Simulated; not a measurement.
# LiNa (singlet): correlated methods under varied settings

What do other methods and options give for LiNa (singlet) at this geometry, and how long do they take?

The runs use an electronic-structure code, Gaussian basis; the settings change from run to run.

14 further runs of the same task are left out: 5 for a known fault of the program, 9 set aside as unsound or not needed. Runs told in other sessions of the task aren't counted.

## 1. What is computed

The geometry is a PBE0/def2-TZVPD stationary point (not a proven minimum) of the parent state, kept for this charge and spin.

2 atoms, charge 0, spin multiplicity 1.

Atoms are counted from 1 here; the program's logs count them from 0.

No contacts short enough for the rule that draws bonds.

As a file:

| atom | x (Å) | y (Å) | z (Å) |
| --- | --- | --- | --- |
| Li1 | 0.0000 | 0.0000 | 0.0000 |
| Na2 | 0.0000 | 0.0000 | 3.3180 |

## 2. CCSD on UHF/aug-cc-pVDZ

Contents of in.yaml:

```yaml
crystal:
  periodic: [false, false, false]
  atoms:
    - {symbol: Li, position_ang: [0.000000, 0.000000, 0.000000]}
    - {symbol: Na, position_ang: [0.000000, 0.000000, 3.318000]}
basis:
  gaussian: {orbitals: aug-cc-pVDZ}
magnetization: {spin_polarized: true, initial_magnetization: 0}
correlation: {method: ccsd, electrons: outside_noble_gas}
output: {forces: true}
```

Started as:

```console
$ dft run in.yaml --threads 1 --pin off --events-out ev --progress --plain --max-ram 2393MiB
```

What it wrote (excerpt; [...] marks lines left out):

```text
Functional definition: HF
  name "HF"
  cite "Fock, Z. Phys. 61, 126 (1930) doi:10.1007/BF01340294"
  parent pbe
[...]
451 factors; integrals over basis functions are off by at most 5.7e-4 eV
[...]
mean field -4606.61675979 eV, -169.2900434451 hartree, gradient 1.2e-6 eV, S^2 0.557384; 17 other end points of the search recorded, 0 dependent functions left out
determinant -4606.61675979 eV, -169.2900434451 hartree, with singles and doubles -4607.22906916 eV, -169.3125453996 hartree
determinant -4605.62739019 eV, -169.2536847832 hartree, with singles and doubles -4606.01976954 eV, -169.2681044584 hartree
determinant -4604.89484909 eV, -169.2267643942 hartree, with singles and doubles -4605.59222309 eV, -169.2523924160 hartree
determinant -4604.09985788 eV, -169.1975490063 hartree, with singles and doubles -4604.42182317 eV, -169.2093810122 hartree
determinant -4603.78358529 eV, -169.1859262028 hartree, with no singles and doubles
determinant -4603.30753105 eV, -169.1684315323 hartree, with no singles and doubles
determinant -4606.61675979 eV, -169.2900434451 hartree, with singles and doubles -4607.24570903 eV, -169.3131569037 hartree
determinant -4605.62739019 eV, -169.2536847832 hartree, with singles and doubles -4606.15881802 eV, -169.2732143955 hartree
determinant -4604.89484909 eV, -169.2267643942 hartree, with singles and doubles -4605.64459432 eV, -169.2543170232 hartree
determinant -4604.09985788 eV, -169.1975490063 hartree, with singles and doubles -4604.43349931 eV, -169.2098101025 hartree
determinant -4606.48728289 eV, -169.2852852571 hartree, with singles and doubles -4607.25394233 eV, -169.3134594717 hartree
determinant -4606.61675979 eV, -169.2900434451 hartree, with singles and doubles -4607.25270879 eV, -169.3134141399 hartree
determinant -4606.48728289 eV, -169.2852852571 hartree, with singles and doubles -4607.25365779 eV, -169.3134490151 hartree
6 core orbitals not correlated: weight in the atoms' cores, before any rotation towards them, 1.000 or more for the frozen orbitals, at most 0.000 for the correlated occupied ones
reference -4606.48728289 eV, -169.2852852571 hartree; 1, 1 occupied and 43, 43 virtual orbitals, 451 factors
second order -0.49803109 eV of doubles, -0.00000000 eV of singles
cycle   1  -0.76637337 eV  change    1.5e-6 eV  update   3.5e-6
[...]
cycle   5  -0.76637144 eV  change   -1.0e-7 eV  update   1.4e-7
[...]
Total energy: -4607.25365433 eV, -169.3134488879 hartree
Atom 0 at     0.000000     0.000000     0.000000 Å, force     0.000000    -0.000000     0.286385 eV/Å
Atom 1 at     0.000000     0.000000     3.318000 Å, force    -0.000000     0.000000    -0.286385 eV/Å
Dipole moment:     0.000000     0.000000     0.204927 e Å
```

It took 8.5 s on 1 thread of Intel Xeon at 2.80GHz, shared host.

From the report: ⟨S²⟩ of the determinant 0.000 (pure singlet: 0.00); correlation -0.7664 eV; T1 0.018; largest double amplitude 0.10.

## 3. MRCISD+Q(relaxed)(2,2)/def2-mTZVP

Contents of in.yaml:

```yaml
crystal:
  periodic: [false, false, false]
  atoms:
    - {symbol: Li, position_ang: [0.000000, 0.000000, 0.000000]}
    - {symbol: Na, position_ang: [0.000000, 0.000000, 3.318000]}
basis:
  gaussian: {orbitals: def2-mTZVP}
correlation: {method: fic_mrcisd_q_relaxed, electrons: outside_noble_gas, active_space: {window: {electrons: 2, orbitals: 2}}}
```

Same command.

What it wrote (excerpt; [...] marks lines left out):

```text
Functional definition: HF
  name "HF"
  cite "Fock, Z. Phys. 61, 126 (1930) doi:10.1007/BF01340294"
  parent pbe
[...]
261 factors; integrals over basis functions are off by at most 1.5e-4 eV
[...]
mean field -4606.46055948 eV, -169.2843031898 hartree, gradient 1.1e-6 eV, S^2 0.000000; 0 other end points of the search recorded, 0 dependent functions left out; unrestricted orbitals would lower it
reference -4606.46055948 eV, -169.2843031898 hartree; 7, 7 occupied and 15, 15 virtual orbitals, 261 factors
state -4606.81047415 eV, -169.2971623166 hartree
contracted CI cycle   1: correlation 0.00000000 eV, 0.0000000000 hartree, residual 1.42e0 eV
contracted CI cycle   2: correlation -0.22488922 eV, -0.0082645264 hartree, residual 7.48e-1 eV
contracted CI cycle   3: correlation -0.25353365 eV, -0.0093171896 hartree, residual 3.52e-1 eV
contracted CI cycle   4: correlation -0.26314668 eV, -0.0096704623 hartree, residual 2.23e-1 eV
contracted CI cycle   5: correlation -0.26442316 eV, -0.0097173720 hartree, residual 4.82e-2 eV
contracted CI cycle   6: correlation -0.26454990 eV, -0.0097220296 hartree, residual 2.23e-2 eV
contracted CI cycle   7: correlation -0.26456666 eV, -0.0097226453 hartree, residual 8.60e-3 eV
contracted CI cycle   8: correlation -0.26456862 eV, -0.0097227174 hartree, residual 3.27e-3 eV
contracted CI cycle   9: correlation -0.26456886 eV, -0.0097227262 hartree, residual 1.76e-3 eV
contracted CI cycle  10: correlation -0.26456895 eV, -0.0097227294 hartree, residual 1.14e-3 eV
contracted CI cycle  11: correlation -0.26456896 eV, -0.0097227301 hartree, residual 4.62e-4 eV
state -4606.81047415 eV, -169.2971623166 hartree; corrected -4607.08565852 eV, -169.3072751557 hartree
Total energy: -4607.08565852 eV, -169.3072751557 hartree
```

Wall time 0.45 s (1 thread of Intel Xeon at 2.80GHz, shared host).

From the report: 4 determinants; active occupations 1.84, 0.16.

## 4. CASSCF(4,3)/6-31G*

Contents of in.yaml:

```yaml
crystal:
  periodic: [false, false, false]
  atoms:
    - {symbol: Li, position_ang: [0.000000, 0.000000, 0.000000]}
    - {symbol: Na, position_ang: [0.000000, 0.000000, 3.318000]}
basis:
  gaussian: {orbitals: "6-31G*"}
correlation: {active_space: {window: {electrons: 4, orbitals: 3}}}
scf: {lower_state_search: full}
output: {forces: true}
```

The command is unchanged.

What it wrote:

```text
Functional definition: HF
  name "HF"
  cite "Fock, Z. Phys. 61, 126 (1930) doi:10.1007/BF01340294"
  parent pbe
  exchange = exact_x
  correlation = 0
300 factors; integrals over basis functions are off by at most 9.8e-4 eV
mean field evaluation 1: about -4606.1088 eV, gradient 1.4e0 eV
mean field evaluation 2: about -4606.1114 eV, gradient 1.4e0 eV
mean field evaluation 4: about -4606.1363 eV, gradient 5.8e-2 eV
mean field evaluation 8: about -4606.1363 eV, gradient 3.2e-7 eV
mean field -4606.13630022 eV, -169.2723868819 hartree, gradient 2.4e-6 eV, S^2 0.000000; 0 other end points of the search recorded, 0 dependent functions left out
reference -4606.13630022 eV, -169.2723868819 hartree; 7, 7 occupied and 27, 27 virtual orbitals, 300 factors
state -4606.49577347 eV, -169.2855972800 hartree
the calculation of the forces begins
Total energy: -4606.49577347 eV, -169.2855972800 hartree
Atom 0 at     0.000000     0.000000     0.000000 Å, force    -0.000000     0.000000     0.084009 eV/Å
Atom 1 at     0.000000     0.000000     3.318000 Å, force     0.000000     0.000000    -0.084009 eV/Å
Dipole moment:    -0.000000     0.000000    -0.016437 e Å
```

Run time: 0.91 s. Hardware: 1 thread of Intel Xeon at 2.80GHz, shared host.

From the report: 9 determinants; active occupations 2.00, 1.84, 0.16.

## 5. CCSD/cc-pVTZ-DK

Contents of in.yaml:

```yaml
crystal:
  periodic: [false, false, false]
  atoms:
    - {symbol: Li, position_ang: [0.000000, 0.000000, 0.000000]}
    - {symbol: Na, position_ang: [0.000000, 0.000000, 3.318000]}
basis:
  gaussian: {orbitals: cc-pVTZ-DK}
magnetization: {spin_polarized: false}
hamiltonian: {xc: {name: PBE0}}
correlation: {method: ccsd, electrons: all}
```

Same command.

What it wrote (excerpt; [...] marks lines left out):

```text
Functional definition: PBE0
  name "PBE0"
  cite "Adamo & Barone, J. Chem. Phys. 110, 6158 (1999) doi:10.1063/1.478522"
  cite "Perdew, Burke & Ernzerhof, Phys. Rev. Lett. 77, 3865 (1996) doi:10.1103/PhysRevLett.77.3865"
  parent pbe
[...]
388 factors; integrals over basis functions are off by at most 1.0e-3 eV
[...]
mean field -4622.78554569 eV, -169.8842353673 hartree, gradient 5.5e-6 eV, S^2 0.000000; 0 other end points of the search recorded, 0 dependent functions left out
reference -4612.24794234 eV, -169.4969855872 hartree; 7, 7 occupied and 57, 57 virtual orbitals, 388 factors
second order -1.22852009 eV of doubles, -0.07544382 eV of singles
cycle   1  -1.43013645 eV  change   -1.3e-1 eV  update   6.8e-2
[...]
cycle  10  -1.57455757 eV  change    1.2e-5 eV  update   1.7e-5
Total energy: -4613.82249991 eV, -169.5548495106 hartree
Relativity: scalar
```

Wall time 2.9 s (1 thread of Intel Xeon at 2.80GHz, shared host).

From the report: correlation -1.5746 eV; T1 0.010; largest double amplitude 0.12. The orbitals are Kohn-Sham ones, so correlation energy and T1 don't compare with those on Hartree-Fock orbitals.

## 6. CCSD(T) on RHF/aug-cc-pVTZ

Contents of in.yaml:

```yaml
crystal:
  periodic: [false, false, false]
  atoms:
    - {symbol: Li, position_ang: [0.000000, 0.000000, 0.000000]}
    - {symbol: Na, position_ang: [0.000000, 0.000000, 3.318000]}
basis:
  gaussian: {orbitals: aug-cc-pVTZ}
magnetization: {spin_polarized: false}
correlation: {method: ccsd_t, electrons: outside_noble_gas}
scf: {omitted_lower_state_checks: [cluster_reference]}
output: {forces: true}
```

The command is unchanged.

What it wrote (excerpt; [...] marks lines left out):

```text
Functional definition: HF
  name "HF"
  cite "Fock, Z. Phys. 61, 126 (1930) doi:10.1007/BF01340294"
  parent pbe
[...]
504 factors; integrals over basis functions are off by at most 6.0e-4 eV
[...]
mean field -4606.64255934 eV, -169.2909915614 hartree, gradient 5.0e-6 eV, S^2 0.000000; 0 other end points of the search recorded, 0 dependent functions left out; unrestricted orbitals would lower it
6 core orbitals not correlated: weight in the atoms' cores, before any rotation towards them, 1.000 or more for the frozen orbitals, at most 0.000 for the correlated occupied ones
reference -4606.64255934 eV, -169.2909915614 hartree; 1, 1 occupied and 89, 89 virtual orbitals, 504 factors
second order -0.54291910 eV of doubles, -0.00000000 eV of singles
cycle   1  -0.64801488 eV  change   -1.1e-1 eV  update   6.9e-2
[...]
cycle  13  -0.78432495 eV  change   -6.6e-7 eV  update   1.3e-6
perturbative correction 0.00000000 eV, 0.0000000000 hartree
[...]
Total energy: -4607.42688430 eV, -169.3198149718 hartree
Atom 0 at     0.000000     0.000000     0.000000 Å, force     0.000000    -0.000000     0.307318 eV/Å
Atom 1 at     0.000000     0.000000     3.318000 Å, force    -0.000000     0.000000    -0.307318 eV/Å
Dipole moment:    -0.000000    -0.000000     0.211751 e Å
Checks for a lower state left out: cluster_reference
```

It took 8.5 s on 1 thread of Intel Xeon at 2.80GHz, shared host; peak memory 0.36 GiB.

From the report: correlation -0.7843 eV; T1 0.019; largest double amplitude 0.10.

## 7. BCCD/x2c-TZVPPall

Contents of in.yaml:

```yaml
crystal:
  periodic: [false, false, false]
  atoms:
    - {symbol: Li, position_ang: [0.000000, 0.000000, 0.000000]}
    - {symbol: Na, position_ang: [0.000000, 0.000000, 3.318000]}
basis:
  gaussian: {orbitals: x2c-TZVPPall, point_charges: [{charge: 0.50, position_ang: [3.785, -0.085, -0.303]}]}
magnetization: {spin_polarized: true, initial_magnetization: 0}
hamiltonian: {xc: {name: PBE0}}
correlation: {method: bccd, electrons: valence}
accuracy: high
```

Launched as before.

What it wrote (excerpt; [...] marks lines left out):

```text
Functional definition: PBE0
  name "PBE0"
  cite "Adamo & Barone, J. Chem. Phys. 110, 6158 (1999) doi:10.1063/1.478522"
  cite "Perdew, Burke & Ernzerhof, Phys. Rev. Lett. 77, 3865 (1996) doi:10.1103/PhysRevLett.77.3865"
  parent pbe
[...]
820 factors; integrals over basis functions are off by at most 3.1e-9 eV
[...]
mean field -4622.90284451 eV, -169.8885460197 hartree, gradient 6.4e-8 eV, S^2 0.000000; 6 other end points of the search recorded, 0 dependent functions left out
1 core orbitals not correlated: weight in the atoms' cores, before any rotation towards them, 1.000 or more for the frozen orbitals, at most 0.000 for the correlated occupied ones
reference -4612.35724170 eV, -169.5010022645 hartree; 6, 6 occupied and 44, 44 virtual orbitals, 820 factors
second order -5.86655623 eV of doubles, -0.07170794 eV of singles
cycle   1  -6.19475114 eV  change   -2.6e-1 eV  update   7.4e-2
[...]
cycle  26  -6.38275697 eV  change  -7.0e-10 eV  update  6.1e-10
Total energy: -4618.73999867 eV, -169.7355642567 hartree
Relativity: scalar
```

It took 18 s on 1 thread of Intel Xeon at 2.80GHz, shared host; peak memory 0.35 GiB.

From the report: ⟨S²⟩ of the determinant 0.000 (pure singlet: 0.00); correlation -6.3828 eV; largest double amplitude 0.15.

## 8. All runs side by side

Where basis and cores are those of an earlier FCI/aug-cc-pVTZ run (-4607.4269 eV), and the records show the same count of frozen orbitals and kind of state, the miss against it is given; a blank cell means that this couldn't be shown.

| level | correlated | functions | energy (eV) | from FCI (meV) | time |
| --- | --- | --- | --- | --- | --- |
| CCSD on UHF/aug-cc-pVDZ | outside noble gas | 50 | -4607.2537 |  | 8.5 s |
| MRCISD+Q(relaxed)(2,2)/def2-mTZVP | outside noble gas | 22 | -4607.0857 |  | 0.45 s |
| CASSCF(4,3)/6-31G* |  | 34 | -4606.4958 |  | 0.91 s |
| CCSD/cc-pVTZ-DK (on PBE0 orbitals) | all | 64 | -4613.8225 |  | 2.9 s |
| CCSD(T) on RHF/aug-cc-pVTZ | outside noble gas | 96 | -4607.4269 | 0.0 | 8.5 s |
| BCCD/x2c-TZVPPall (beside a point charge, on PBE0 orbitals) | valence | 51 | -4618.7400 |  | 18 s |

## 9. Summary of results

| quantity | value |
| --- | --- |
| runs | 6 |
| quickest | MRCISD+Q(relaxed)(2,2)/def2-mTZVP, 0.45 s |
| slowest | BCCD/x2c-TZVPPall (beside a point charge, on PBE0 orbitals), 18 s |

What this shows: Total energies in different bases, with other cores or another treatment of relativity can't be set against each other. BCCD/x2c-TZVPPall (beside a point charge, on PBE0 orbitals) took 40 times as long as MRCISD+Q(relaxed)(2,2)/def2-mTZVP; the jobs differ in more than the method.
